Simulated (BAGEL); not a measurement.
**One shape, several levels: C2H4O2 (acetic acid)**

We compute a comparison of 3 runs (HF/def2-SVP, B3LYP/6-31G*, PBE0/def2-SVP) of C2H4O2 (acetic acid). 

Program for the calculation: BAGEL 1.2.2.

1 further run of the same task is left out (set aside as unsound or not needed).

**Experimental background.**

Acetic acid, CH₃COOH: gas-phase and matrix-isolation measurements

Gas-phase ¹H NMR gives both a property of the single molecule and the energetics of its pairing. In the monomer the OH proton resonates 3.76 ppm from the CH₃ protons, a difference obtained by extrapolating vapour data at 423 K to zero pressure [1]. A global fit to shifts measured between 25 and 100 °C gives, per mole of cyclic dimer formed, an enthalpy of −15.4 ± 0.5 kcal/mol and an entropy of −36.6 ± 1.5 cal/(mol K) at 1 atm; the fit is worse at lower temperature [1].

Earlier infrared, vapour-density and thermal-conductivity work, quoted in the same paper, puts the dimerisation enthalpy at about −15 kcal/mol [1], in agreement with the NMR result.

Infrared spectroscopy of acetic acid in solid xenon at 10 K shows a narrow band at 3535 cm⁻¹, assigned to the O–H stretch of isolated molecules, with DFT simulations aiding the band identification [2]. Anharmonicity places this fundamental below the harmonic frequency by roughly 200 cm⁻¹.

The vacuum-ultraviolet absorption spectrum of the gas has a band maximum near 148.5 nm, a value quoted from earlier work [2]. This is not an adiabatic excitation energy.

Gas-phase ion energetics, also quoted from earlier work, give a first ionisation energy of 10.62 ± 0.02 eV and a proton affinity of 783 ± 1 kJ/mol, the latter for protonation at the carbonyl oxygen [3].

Sources

[1] "Dimerization of Acetic Acid in the Gas Phase—NMR Experiments and Quantum-Chemical Calculations" (2020, doi:10.3390/molecules25092150)
[2] "UV-photoprocessing of acetic acid (CH3COOH)-bearing interstellar ice analogs" (2023, arXiv:2312.01845)
[3] "Proton affinities and ion enthalpies" (2017, doi:10.1177/1469066717728451)

This is context; the session makes no direct comparison.

### Step 1. The system as given

The species is C2H4O2 (8 atoms), meant as a singlet with charge 0. SMILES: `CC(=O)O`. Geometry: relaxed at PBE0-D4/def2-TZVP. This is one conformer, not always the lowest.

Bond lengths: C1–C2 1.495 Å, C2–O3 1.200 Å, C2–O4 1.346 Å, C1–H5 1.092 Å, C1–H6 1.092 Å, C1–H7 1.087 Å, O4–H8 0.968 Å. Angles: C1–C2–O3 126.0°, C1–C2–O4 111.6°, O3–C2–O4 122.4°, C2–C1–H5 109.8°, C2–C1–H6 109.8°, C2–C1–H7 109.6°, C2–O4–H8 106.4°, H5–C1–H6 107.3°, H5–C1–H7 110.2°, H6–C1–H7 110.2°.

### Step 2. A single-point energy at HF/def2-SVP (run 1)

Input file hf.json:

```json
{ "bagel" : [

{
  "title" : "molecule",
  "basis" : "svp",
  "df_basis" : "qzvpp-jkfit",
  "angstrom" : false,
  "geometry" : [
    { "atom" : "C", "xyz" : [    -0.02740103,     1.75763427,    -0.45126660 ] },
    { "atom" : "C", "xyz" : [     0.55274489,    -0.89648607,     0.32578878 ] },
    { "atom" : "O", "xyz" : [     2.59516089,    -1.70245427,     0.89270662 ] },
    { "atom" : "O", "xyz" : [    -1.53521350,    -2.35063033,     0.32465495 ] },
    { "atom" : "H", "xyz" : [    -0.85680182,     1.76594906,    -2.34004786 ] },
    { "atom" : "H", "xyz" : [    -1.42069610,     2.57191726,     0.83355819 ] },
    { "atom" : "H", "xyz" : [     1.69508433,     2.87502933,    -0.42896783 ] },
    { "atom" : "H", "xyz" : [    -1.00287765,    -4.02114822,     0.84319580 ] }
  ]
},

{ "title" : "hf", "df" : false },

{ "title" : "print", "file" : "orbitals.molden", "orbitals" : true }

]}
```

Run with:

```bash
BAGEL_NUM_THREADS=1 BAGEL hf.json > hf.out
```

The log of the run:

```text
* using 1 threads per process

  ===============================================================
  ===============================================================

  *** Geometry ***

  { "atom" : "C", "xyz" : [     -0.027401,      1.757634,     -0.451267 ] },
  { "atom" : "C", "xyz" : [      0.552745,     -0.896486,      0.325789 ] },
  { "atom" : "O", "xyz" : [      2.595161,     -1.702454,      0.892707 ] },
  { "atom" : "O", "xyz" : [     -1.535214,     -2.350630,      0.324655 ] },
  { "atom" : "H", "xyz" : [     -0.856802,      1.765949,     -2.340048 ] },
  { "atom" : "H", "xyz" : [     -1.420696,      2.571917,      0.833558 ] },
  { "atom" : "H", "xyz" : [      1.695084,      2.875029,     -0.428968 ] },
  { "atom" : "H", "xyz" : [     -1.002878,     -4.021148,      0.843196 ] },

  Number of auxiliary basis functions:      376

  Since a DF basis is specified, we compute 2- and 3-index integrals:
    o Being stored without compression. Storage requirement is 0.017 GB

  Number of basis functions:       76
  Number of electrons      :       32

    * METHOD: MOLECULE                             0.12

  *** RHF ***

  === Nuclear Repulsion ===
   121.6952566120

      * DIIS with orbital gradients will be used.

  === RHF iteration (svp) ===
      0       -214.47792346          0.04165555           0.24
      1       -226.27339258          0.05543834           0.22
      2       -227.37799251          0.02580262           0.21
      3       -227.61742053          0.00784592           0.22
      4       -227.63918549          0.00150877           0.21
      5       -227.64011451          0.00029072           0.21
      6       -227.64015990          0.00012320           0.20
      7       -227.64016782          0.00002488           0.20
      8       -227.64016853          0.00001025           0.20
      9       -227.64016864          0.00000559           0.19
     10       -227.64016869          0.00000230           0.19
     11       -227.64016870          0.00000079           0.19
     12       -227.64016870          0.00000036           0.18
     13       -227.64016870          0.00000019           0.18
     14       -227.64016870          0.00000006           0.18
     15       -227.64016870          0.00000003           0.17
     16       -227.64016870          0.00000001           0.17
     17       -227.64016870          0.00000000           0.16
    * SCF iteration converged.

    * Permanent dipole moment:
           (    0.666528,    -0.247030,     0.181018) a.u.

    * METHOD: HF                                   3.64

    * METHOD: PRINT                                0.01

  ===============================================================
```

It took 4.2 s on 1 thread of Arm Neoverse V2, shared host; peak memory 0.078 GiB.

### Step 3. Energy and forces at B3LYP/6-31G(d) (density fitting with qzvpp-jkfit, Cartesian functions) (run 2)

Input file job.json:

```json
{ "bagel": [

{
  "title": "molecule",
  "basis": "6-31gs.json",
  "df_basis": "qzvpp-jkfit",
  "angstrom": "true",
  "cartesian": "true",
  "geometry": [
    { "atom": "C", "xyz": [      -0.014500,       0.930100,      -0.238800 ] },
    { "atom": "C", "xyz": [       0.292500,      -0.474400,       0.172400 ] },
    { "atom": "O", "xyz": [       1.373300,      -0.900900,       0.472400 ] },
    { "atom": "O", "xyz": [      -0.812400,      -1.243900,       0.171800 ] },
    { "atom": "H", "xyz": [      -0.453400,       0.934500,      -1.238300 ] },
    { "atom": "H", "xyz": [      -0.751800,       1.361000,       0.441100 ] },
    { "atom": "H", "xyz": [       0.897000,       1.521400,      -0.227000 ] },
    { "atom": "H", "xyz": [      -0.530700,      -2.127900,       0.446200 ] }
  ]
},

{
  "title": "force",
  "method": [
    {
      "title": "ks",
      "xc_func": "b3lyp"
    }
  ]
}

]}
```

The basis set 6-31G* is read from a file made from the Basis Set Exchange's data (not shown).

Run with:

```bash
BAGEL_NUM_THREADS=1 BAGEL job.json > job.out
```

The log of the run:

```text
* using 1 threads per process

  ===============================================================
  ===============================================================

  Cartesian basis functions are used
  *** Geometry ***

  { "atom" : "C", "xyz" : [     -0.027401,      1.757634,     -0.451267 ] },
  { "atom" : "C", "xyz" : [      0.552745,     -0.896486,      0.325789 ] },
  { "atom" : "O", "xyz" : [      2.595161,     -1.702454,      0.892707 ] },
[... 4 lines of this table left out ...]
  { "atom" : "H", "xyz" : [     -1.002878,     -4.021148,      0.843196 ] },

  Number of auxiliary basis functions:      444

  Since a DF basis is specified, we compute 2- and 3-index integrals:
    o Being stored without compression. Storage requirement is 0.016 GB

[... 9 lines left out ...]
    * Removing 14909 points whose weight is below 1.00e-10
[... 13 lines left out ...]
    * SCF iteration converged.
[... 1 line left out ...]
    * Permanent dipole moment:
[... 38 lines left out ...]
    * METHOD: FORCE                                7.20

  ===============================================================
```

It took 7.5 s on 1 thread of Arm Neoverse V2, shared host; peak memory 0.8 GiB.

### Step 4. A single-point energy at PBE0/def2-SVP (density fitting with qzvpp-jkfit) (run 3)

Input file input.json:

```json
{ "bagel": [

{
  "title": "molecule",
  "basis": "svp",
  "df_basis": "qzvpp-jkfit",
  "geometry": [
    { "atom": "C", "xyz": [    -0.02740103,     1.75763427,    -0.45126660 ] },
    { "atom": "C", "xyz": [     0.55274489,    -0.89648607,     0.32578878 ] },
    { "atom": "O", "xyz": [     2.59516089,    -1.70245427,     0.89270662 ] },
    { "atom": "O", "xyz": [    -1.53521350,    -2.35063033,     0.32465495 ] },
    { "atom": "H", "xyz": [    -0.85680182,     1.76594906,    -2.34004786 ] },
    { "atom": "H", "xyz": [    -1.42069610,     2.57191726,     0.83355819 ] },
    { "atom": "H", "xyz": [     1.69508433,     2.87502933,    -0.42896783 ] },
    { "atom": "H", "xyz": [    -1.00287765,    -4.02114822,     0.84319580 ] }
  ]
},

{ "title": "ks", "xc_func": "pbe0", "charge": 0 },

{ "title": "print", "file": "orbitals.molden", "orbitals": true }

]}
```

Run with:

```bash
BAGEL_NUM_THREADS=1 BAGEL input.json > input.out
```

The log of the run:

```text
* using 1 threads per process

  ===============================================================
  ===============================================================

  *** Geometry ***

  { "atom" : "C", "xyz" : [     -0.027401,      1.757634,     -0.451267 ] },
  { "atom" : "C", "xyz" : [      0.552745,     -0.896486,      0.325789 ] },
  { "atom" : "O", "xyz" : [      2.595161,     -1.702454,      0.892707 ] },
  { "atom" : "O", "xyz" : [     -1.535214,     -2.350630,      0.324655 ] },
  { "atom" : "H", "xyz" : [     -0.856802,      1.765949,     -2.340048 ] },
  { "atom" : "H", "xyz" : [     -1.420696,      2.571917,      0.833558 ] },
  { "atom" : "H", "xyz" : [      1.695084,      2.875029,     -0.428968 ] },
  { "atom" : "H", "xyz" : [     -1.002878,     -4.021148,      0.843196 ] },

  Number of auxiliary basis functions:      376

  Since a DF basis is specified, we compute 2- and 3-index integrals:
    o Being stored without compression. Storage requirement is 0.017 GB

  Number of basis functions:       76
  Number of electrons      :       32

    * METHOD: MOLECULE                             0.12

  *** Kohn-Sham DFT ***

    * Removing 14909 points whose weight is below 1.00e-10
    * Grid points: 104339

  === Nuclear Repulsion ===
   121.6952566120

       - DIIS with orbital gradients will be used.

  === KS iteration (pbe0 / svp) ===
      0       -193.53943915          0.13890635           0.20
      1       -147.78179548          0.17915931           0.19
      2       -193.07625773          0.16157401           0.19
      3       -217.91173440          0.09754486           0.19
      4       -228.14042004          0.03554463           0.19
      5       -228.21921374          0.03444722           0.19
      6       -228.56355131          0.01623632           0.19
      7       -228.66153544          0.00314698           0.20
      8       -228.66437346          0.00203206           0.20
      9       -228.66570199          0.00043787           0.20
     10       -228.66577287          0.00008749           0.20
     11       -228.66577579          0.00001420           0.20
     12       -228.66577585          0.00000472           0.20
     13       -228.66577584          0.00000693           0.20
     14       -228.66577586          0.00000051           0.20
     15       -228.66577586          0.00000011           0.20
     16       -228.66577586          0.00000006           0.20
     17       -228.66577586          0.00000002           0.20
     18       -228.66577586          0.00000001           0.20
    * SCF iteration converged.

    * Permanent dipole moment:
           (    0.609917,    -0.154794,     0.147569) a.u.

    * METHOD: KS                                   4.15

    * METHOD: PRINT                                0.01

  ===============================================================
```

Wall time 4.5 s (1 thread of Arm Neoverse V2, shared host); peak memory 0.36 GiB.

### Step 5. All runs side by side

```tsv
run	level	integral approximation	Cartesian functions	energy (Eh)	dipole moment (D)	HOMO energy (eV)	LUMO energy (eV)	wall time
1	HF/def2-SVP	none	no	-227.640169	1.86	-12.39	4.78	4.2 s
2	B3LYP/6-31G* (density fitting with qzvpp-jkfit, Cartesian functions)	qzvpp-jkfit	yes	-229.081285	1.58	–	–	7.5 s
3	PBE0/def2-SVP (density fitting with qzvpp-jkfit)	qzvpp-jkfit	no	-228.665776	1.64	-7.93	0.50	4.5 s
```

### Step 6. Summary of results

```
            quantity          value
 run 3: total energy  -228.66578 Eh
run 3: dipole moment         1.64 D
  run 3: HOMO energy       -7.93 eV
  run 3: LUMO energy        0.50 eV
run 3: HOMO–LUMO gap        8.43 eV
```

In words: The dipole moment (its size) runs from 1.58 D (B3LYP/6-31G*) to 1.86 D (HF/def2-SVP). The two ends differ in method and basis. Totals of different functionals can't be ranked against each other. All runs together took 16 s, the longest 7.5 s.
